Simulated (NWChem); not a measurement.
# C2H4F2 (1,1-difluoroethane) at revPBE/6-311+G(d,p)

Wanted: energy and forces of C2H4F2 (1,1-difluoroethane). 

The calculation is run with NWChem 7.3.0.

**The experiment to reproduce.**

NIST CCCBDB quotes, for the gas: dipole moment 2.27 D.

The results are compared with them further down.

**1. Starting point**

C2H4F2: 8 atoms, total charge 0, spin state singlet. As SMILES, `CC(F)F`. Geometry: relaxed at PBE0-D4/def2-TZVP.

Bond lengths: C1–C2 1.497 Å, C2–F3 1.361 Å, C2–F4 1.361 Å, C1–H5 1.091 Å, C1–H6 1.091 Å, C1–H7 1.090 Å, C2–H8 1.095 Å. Some angles: C1–C2–F3 110.3°, C1–C2–F4 110.3°, F3–C2–F4 107.0°, C1–C2–H8 114.0°, F3–C2–H8 107.5°, F4–C2–H8 107.5°, C2–C1–H5 109.4°, C2–C1–H6 109.9°, C2–C1–H7 109.9°, H5–C1–H6 109.3°.

**2. Energy and gradient at revPBE/6-311+G(d,p)**

Input file c2h4f2.nw:

```
start c2h4f2
title "C2H4F2"
memory 2200 mb
charge 0

geometry noautosym nocenter noautoz
  C     0.003300    0.777600    0.023300
  C    -0.052000   -0.718200   -0.008200
  F     0.925500   -1.243400    0.779100
  F     0.168200   -1.172100   -1.271900
  H     0.981400    1.111900   -0.325400
  H    -0.157200    1.132800    1.041800
  H    -0.771000    1.190600   -0.624000
  H    -1.006100   -1.136400    0.329500
end

basis spherical bse
  * library 6-311+G**
end

dft
  xc revpbe cpbe96
  mult 1
  grid fine
  convergence energy 1e-08
  iterations 100
  mulliken
  noprint "final vectors analysis"
end

task dft gradient
```

Run with:

```
nwchem c2h4f2.nw > c2h4f2.out
```

The log of the run:

```text
[...]
          Wavefunction type:  closed shell.
          No. of atoms     :     8
          No. of electrons :    34
[...]
          Charge           :     0
          Spin multiplicity:     1
[...]
          AO basis - number of functions:   112
[...]
              XC Information
              --------------
                        RevPBE Exchange Functional  1.000
            Perdew 1991 LDA Correlation Functional  1.000 local
           PerdewBurkeErnz. Correlation Functional  1.000 non-local
[...]
 d= 0,ls=0.0,diis     1   -278.1877631854 -4.11D+02  1.16D-02  1.40D+00     3.7
[...]
 d= 0,ls=0.0,diis    10   -278.3051646922 -8.51D-10  1.94D-07  3.11D-09    27.8
         Total DFT energy =     -278.305164692236
      One electron energy =     -646.950002878027
           Coulomb energy =      269.145563145547
    Exchange-Corr. energy =      -33.211316492757
 Nuclear repulsion energy =      132.710591533000
[...]
      Total Density - Mulliken Population Analysis
     ---------------------------------------------
    Atom       Charge   Shell Charges
 -----------   ------   -------------------------------------------------------
    1 C    6     6.44   1.11  0.88  0.65  0.75  1.57  0.50  0.88  0.07 -0.01  0.04
    2 C    6     6.02   1.11  0.88  0.58  0.79  1.46  0.35  0.51  0.10  0.04  0.19
    3 F    9     9.12   1.08  0.91  1.17  1.09  2.35  0.88  1.63 -0.06  0.06  0.00
    4 F    9     9.12   1.08  0.91  1.17  1.09  2.35  0.88  1.63 -0.06  0.06  0.00
    5 H    1     0.82   0.27  0.47  0.05  0.02
    6 H    1     0.83   0.27  0.47  0.05  0.02
    7 H    1     0.83   0.27  0.47  0.05  0.02
    8 H    1     0.84   0.28  0.48  0.06  0.02
[...]
  wavefunction    = closed shell
                         DFT ENERGY GRADIENTS
    atom               coordinates                        gradient
                 x          y          z           x          y          z
   1 C       0.006236   1.469451   0.044031    0.000465  -0.005273  -0.000413
   2 C      -0.098266  -1.357201  -0.015496    0.013103  -0.007848  -0.005059
   3 F       1.748941  -2.349685   1.472286   -0.016835   0.010002  -0.015171
   4 F       0.317852  -2.214948  -2.403542   -0.002725   0.008664   0.023001
   5 H       1.854577   2.101186  -0.614917   -0.005127  -0.002545   0.001811
   6 H      -0.297065   2.140682   1.968717    0.000946  -0.002634  -0.005439
   7 H      -1.456979   2.249908  -1.179189    0.004215  -0.002955   0.003381
   8 H      -1.901253  -2.147485   0.622665    0.005957   0.002589  -0.002111
[...]
```

Run time: 34 s. Hardware: 1 thread of Intel Xeon Platinum 8375C at 2.90GHz (Ice Lake), shared host; peak memory 0.12 GiB.

**3. Results**

At revPBE/6-311+G**:

| quantity | value |
| --- | --- |
| total energy | -278.30516 Eh |
| dipole moment | 2.25 D |
| largest force on an atom | 1.274 eV/Å |

What this shows: The largest force is 1.27 eV/Å: the shape isn't a stationary point for this species at this level. Experiment gives 2.27 D for the dipole moment (NIST CCCBDB), so the computed value is 0.02 D (0.9 %) too low.
